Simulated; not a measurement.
According to DFT-PBEsol with PAW potentials, IrO₂ in the rutile structure (P4_2/mnm) relaxes to a = 4.471 Å, c = 3.154 Å. Ir has 6 nearest neighbours from 1.95 Å (octahedral); O has 3 nearest neighbours from 1.95 Å (trigonal planar). Against the elements it lies at -0.84 eV/atom, with no fitted shifts.

Electronic character: metallic (no gap). Gap from PBEsol with spin–orbit coupling: none (metallic).

The bulk modulus is 290 GPa. Bader charges are Ir +1.75, O -0.87 e.

Measured, for comparison: a (Å) 4.505 [room temperature; as given in Zenji Hiroi, Progress in Solid State Chemistry (2015), arXiv:1503.02262] against 4.471; c (Å) 3.159 [room temperature; as given in Zenji Hiroi, Progress in Solid State Chemistry (2015), arXiv:1503.02262] against 3.154; ΔH_f (eV/atom) -0.84 [room temperature; 298 K; sources disagree; as given in arXiv:1811.08952] against -0.84. The calculation is for a static lattice.

Symmetry was held in the PBEsol relaxation. The run is not spin-polarised. The volume moved by -16 % from the start of the relaxation. The references are the lowest solids computed at this level, not always the standard phases (solids in place of the gases). Scalar-relativistic: spin–orbit coupling is off unless named, which matters more the heavier the elements.

Potentials: the later of the program's two PAW sets.
